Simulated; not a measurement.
# BF (singlet): correlated methods under varied settings at distance B1–F2 = 1.707 Å

What do other methods and options give for BF (singlet) at this geometry, and how long do they take?

Program: an electronic-structure code, Gaussian basis. Level of theory: the settings change from run to run. These are calculated values, not measurements.

32 further runs of the same task are left out: 14 for a known fault of the program, 14 that didn't finish, 4 set aside as unsound or not needed.

**1. What is computed**

The geometry derives from a PBE0/def2-TZVP stationary point (not a proven minimum). One bond is set to the value named and the two fragments are kept rigid.

2 atoms, charge 0, spin multiplicity 1.

Atoms are counted from 1 here; the program's logs count them from 0.

No contacts short enough for the rule that draws bonds.

**2. HF/6-31++G****

File in.yaml:

```yaml
crystal:
  periodic: [false, false, false]
  atoms:
    - {symbol: B, position_ang: [0.000000, 0.000000, 0.000000]}
    - {symbol: F, position_ang: [0.000000, 0.000000, 1.707000]}
basis:
  gaussian: {orbitals: "6-31++G**"}
magnetization: {spin_polarized: false}
hamiltonian: {xc: hf}
output: {orbitals: {seedname: orbitals}}
```

Run with:

```sh
$ dft run in.yaml --threads 1 --pin off --events-out ev --progress --plain --max-ram 2393MiB
```

Output:

```text
Functional definition: HF
  name "HF"
  cite "Fock, Z. Phys. 61, 126 (1930) doi:10.1007/BF01340294"
  parent pbe
  exchange = exact_x
  correlation = 0
403 factors; their error is unknown
mean field evaluation 1: about -3372.5465 eV, gradient 3.3e1 eV
mean field evaluation 2: about -3373.3894 eV, gradient 3.2e1 eV
mean field evaluation 4: about -3374.9792 eV, gradient 6.4e-1 eV
mean field evaluation 8: about -3375.0373 eV, gradient 2.1e-1 eV
mean field -3375.03735585 eV, -124.0303351451 hartree, gradient 4.5e-6 eV, S^2 0.000000; 0 other end points of the search recorded, 0 dependent functions left out
reference -3375.03735585 eV, -124.0303351451 hartree; 7, 7 occupied and 31, 31 virtual orbitals, 403 factors
Total energy: -3375.03735585 eV, -124.0303351451 hartree
```

Wall time 0.09 s (1 thread of Intel Xeon Platinum 8488C, shared host).

**3. CCSDT(Q) on UHF/STO-3G**

File in.yaml:

```yaml
crystal:
  periodic: [false, false, false]
  atoms:
    - {symbol: B, position_ang: [0.000000, 0.000000, 0.000000]}
    - {symbol: F, position_ang: [0.000000, 0.000000, 1.707000]}
basis:
  gaussian: {orbitals: STO-3G}
magnetization: {spin_polarized: true, initial_magnetization: 0}
correlation: {method: ccsdt_q, electrons: valence}
```

Same command.

Output, cut to the lines that bear on the results:

```text
Functional definition: HF
  name "HF"
  cite "Fock, Z. Phys. 61, 126 (1930) doi:10.1007/BF01340294"
  parent pbe
[...]
148 factors; integrals over basis functions are off by at most 5.0e-8 eV
[...]
mean field -3326.15804453 eV, -122.2340535856 hartree, gradient 5.7e-7 eV, S^2 0.236360; 5 other end points of the search recorded, 0 dependent functions left out
determinant -3326.15804453 eV, -122.2340535856 hartree, with singles and doubles -3328.66176778 eV, -122.3260637181 hartree
determinant -3323.81160281 eV, -122.1478234429 hartree, with singles and doubles -3325.65897941 eV, -122.2157132808 hartree
determinant -3322.89813630 eV, -122.1142541678 hartree, with singles and doubles -3323.99336000 eV, -122.1545028963 hartree
determinant -3326.10923076 eV, -122.2322597127 hartree, with singles and doubles -3328.70744683 eV, -122.3277423921 hartree
2 core orbitals not correlated: weight in the atoms' cores, before any rotation towards them, 1.000 or more for the frozen orbitals, at most 0.000 for the correlated occupied ones
reference -3326.15804453 eV, -122.2340535856 hartree; 5, 5 occupied and 3, 3 virtual orbitals, 148 factors
second order -1.62885130 eV of doubles, -0.00000000 eV of singles
cycle   1  -1.81742329 eV  change   -1.9e-1 eV  update   1.5e-1
[...]
cycle  26  -2.89438066 eV  change   -2.9e-7 eV  update   3.4e-7
perturbative correction -0.10861328 eV, -0.0039914645 hartree
Total energy: -3329.16103847 eV, -122.3444115774 hartree
```

It took 1.6 s on 1 thread of Intel Xeon Platinum 8488C, shared host.

From the report: ⟨S²⟩ of the determinant 0.236 (pure singlet: 0.00); correlation -3.0030 eV; T1 0.083; largest double amplitude 0.13.

**4. HF/STO-3G**

File in.yaml:

```yaml
crystal:
  periodic: [false, false, false]
  atoms:
    - {symbol: B, position_ang: [0.000000, 0.000000, 0.000000]}
    - {symbol: F, position_ang: [0.000000, 0.000000, 1.707000]}
basis:
  gaussian: {orbitals: STO-3G}
magnetization: {spin_polarized: false}
hamiltonian: {xc: hf}
accuracy: high
scf: {lower_state_search: full}
output: {orbitals: {seedname: orbitals}}
```

The command is unchanged.

Output:

```text
Functional definition: HF
  name "HF"
  cite "Fock, Z. Phys. 61, 126 (1930) doi:10.1007/BF01340294"
  parent pbe
  exchange = exact_x
  correlation = 0
149 factors; integrals over basis functions are off by at most 3.9e-8 eV
mean field evaluation 1: about -3322.5414 eV, gradient 2.3e1 eV
mean field evaluation 2: about -3322.5833 eV, gradient 2.3e1 eV
mean field evaluation 4: about -3326.0223 eV, gradient 2.5e0 eV
mean field evaluation 8: about -3326.1092 eV, gradient 9.4e-2 eV
mean field -3326.10923076 eV, -122.2322597127 hartree, gradient 1.9e-8 eV, S^2 0.000000; 0 other end points of the search recorded, 0 dependent functions left out
reference -3326.10923076 eV, -122.2322597127 hartree; 7, 7 occupied and 3, 3 virtual orbitals, 149 factors
Total energy: -3326.10923076 eV, -122.2322597127 hartree
```

It took 0.06 s on 1 thread of Intel Xeon Platinum 8488C, shared host.

**5. NEVPT4(SD)(2,4)/cc-pVDZ**

File in.yaml:

```yaml
crystal:
  periodic: [false, false, false]
  atoms:
    - {symbol: B, position_ang: [0.000000, 0.000000, 0.000000]}
    - {symbol: F, position_ang: [0.000000, 0.000000, 1.707000]}
basis:
  gaussian: {orbitals: cc-pVDZ}
correlation: {method: fic_nevpt4_sd, electrons: outside_noble_gas, active_space: {window: {electrons: 2, orbitals: 4}, states: [{multiplicity: 1, weights: [1, 0.5, 0.5, 0.5]}]}}
```

Same command.

Output, cut to the lines that bear on the results:

```text
Functional definition: HF
  name "HF"
  cite "Fock, Z. Phys. 61, 126 (1930) doi:10.1007/BF01340294"
  parent pbe
[...]
459 factors; integrals over basis functions are off by at most 1.8e-7 eV
[...]
mean field -3375.02751595 eV, -124.0299735352 hartree, gradient 1.1e-6 eV, S^2 0.000000; 0 other end points of the search recorded, 0 dependent functions left out; unrestricted orbitals would lower it
reference -3375.02751595 eV, -124.0299735352 hartree; 7, 7 occupied and 21, 21 virtual orbitals, 459 factors
state -3375.69273074 eV, -124.0544197279 hartree
state -3369.04484590 eV, -123.8101144662 hartree
state -3369.04484590 eV, -123.8101144662 hartree
state -3365.19621965 eV, -123.6686800603 hartree
state -3375.69273074 eV, -124.0544197279 hartree; corrected -3382.69614337 eV, -124.3117903950 hartree
state -3369.04484590 eV, -123.8101144662 hartree; corrected -3376.86566555 eV, -124.0975242871 hartree
state -3369.04484590 eV, -123.8101144662 hartree; corrected -3376.86566555 eV, -124.0975242871 hartree
state -3365.19621965 eV, -123.6686800603 hartree; corrected -3373.09672983 eV, -123.9590184543 hartree
Total energy: -3378.44406953 eV, -124.1555295637 hartree
```

It took 0.84 s on 1 thread of Intel Xeon Platinum 8488C, shared host.

From the report: 6 determinants; active occupations (of the averaged states) 1.33, 0.24, 0.24, 0.18.

**6. CISD/6-31++G****

File in.yaml:

```yaml
crystal:
  periodic: [false, false, false]
  atoms:
    - {symbol: B, position_ang: [0.000000, 0.000000, 0.000000]}
    - {symbol: F, position_ang: [0.000000, 0.000000, 1.707000]}
basis:
  gaussian: {orbitals: "6-31++G**", point_charges: [{charge: -0.50, position_ang: [4.590, -0.581, 0.104]}]}
correlation: {active_space: {ras: {orbitals: [5, 0, 31], electrons: 10, max_holes: 2, max_particles: 2}, fixed_orbitals: true}}
scf: {lower_state_search: full}
output: {forces: true}
```

The command is unchanged.

Output, cut to the lines that bear on the results:

```text
Functional definition: HF
  name "HF"
  cite "Fock, Z. Phys. 61, 126 (1930) doi:10.1007/BF01340294"
  parent pbe
[...]
315 factors; integrals over basis functions are off by at most 8.7e-4 eV
[...]
mean field -3375.10083645 eV, -124.0326680140 hartree, gradient 2.0e-6 eV, S^2 0.000000; 0 other end points of the search recorded, 0 dependent functions left out
reference -3375.10083645 eV, -124.0326680140 hartree; 7, 7 occupied and 31, 31 virtual orbitals, 315 factors
state -3381.79666984 eV, -124.2787353525 hartree
[...]
Total energy: -3381.79666984 eV, -124.2787353525 hartree
Atom 0 at     0.000000     0.000000     0.000000 Å, force     0.102649    -0.012993     5.744514 eV/Å
Atom 1 at     0.000000     0.000000     1.707000 Å, force    -0.065949     0.008348    -5.719156 eV/Å
Dipole moment:     0.053783    -0.006808    -0.438361 e Å
```

Run time: 1 s. Hardware: 1 thread of Intel Xeon Platinum 8488C, shared host.

From the report: 33,636 determinants.

**7. BCCD(T)/x2c-TZVPPall**

File in.yaml:

```yaml
crystal:
  periodic: [false, false, false]
  atoms:
    - {symbol: B, position_ang: [0.000000, 0.000000, 0.000000]}
    - {symbol: F, position_ang: [0.000000, 0.000000, 1.707000]}
basis:
  gaussian: {orbitals: x2c-TZVPPall}
magnetization: {spin_polarized: false}
hamiltonian: {xc: {name: PBE}}
correlation: {method: bccd_t, electrons: all}
scf: {lower_state_search: full}
output: {forces: true}
```

Same command.

Output, cut to the lines that bear on the results:

```text
Functional definition: PBE
  name "PBE"
  cite "Perdew, Burke & Ernzerhof, Phys. Rev. Lett. 77, 3865 (1996) doi:10.1103/PhysRevLett.77.3865"
  parent pbe
[...]
403 factors; integrals over basis functions are off by at most 1.3e-3 eV
[...]
mean field -3390.67755518 eV, -124.6051018689 hartree, gradient 2.0e-6 eV, S^2 0.000000; 0 other end points of the search recorded, 0 dependent functions left out
reference -3377.93443981 eV, -124.1368010168 hartree; 7, 7 occupied and 55, 55 virtual orbitals, 403 factors
second order -10.93381064 eV of doubles, -0.72743178 eV of singles
cycle   1  -10.25417267 eV  change     1.3e0 eV  update   1.8e-1
[...]
cycle  11  -11.12196786 eV  change    8.7e-6 eV  update   8.2e-6
perturbative correction -0.43840278 eV, -0.0161110051 hartree
[...]
Total energy: -3389.49481045 eV, -124.5616368020 hartree
Relativity: scalar
Atom 0 at     0.000000     0.000000     0.000000 Å, force     0.000000    -0.000000     5.898686 eV/Å
Atom 1 at     0.000000     0.000000     1.707000 Å, force    -0.000000    -0.000000    -5.898686 eV/Å
Dipole moment:    -0.000000     0.000000    -0.356939 e Å
```

It took 4.1 s on 1 thread of Intel Xeon Platinum 8488C, shared host.

From the report: correlation -11.5604 eV; largest double amplitude 0.10.

**8. All runs side by side**

| level | correlated | functions | energy (eV) | time |
| --- | --- | --- | --- | --- |
| HF/6-31++G** |  | 38 | -3375.0374 | 0.09 s |
| CCSDT(Q) on UHF/STO-3G | valence | 10 | -3329.1610 | 1.6 s |
| HF/STO-3G |  | 10 | -3326.1092 | 0.06 s |
| NEVPT4(SD)(2,4)/cc-pVDZ (mean of several states) | outside noble gas | 28 | -3378.4441 | 0.84 s |
| CISD/6-31++G** (beside a point charge) | outside noble gas | 38 | -3381.7967 | 1 s |
| BCCD(T)/x2c-TZVPPall (on PBE orbitals) | all | 62 | -3389.4948 | 4.1 s |

**9. Summary of results**

| quantity | value |
| --- | --- |
| runs | 6 |
| quickest | HF/STO-3G, 0.06 s |
| slowest | BCCD(T)/x2c-TZVPPall (on PBE orbitals), 4.1 s |

In words: Total energies in different bases, with other cores or another treatment of relativity can't be set against each other. BCCD(T)/x2c-TZVPPall (on PBE orbitals) took 68 times as long as HF/STO-3G; the jobs differ in more than the method.
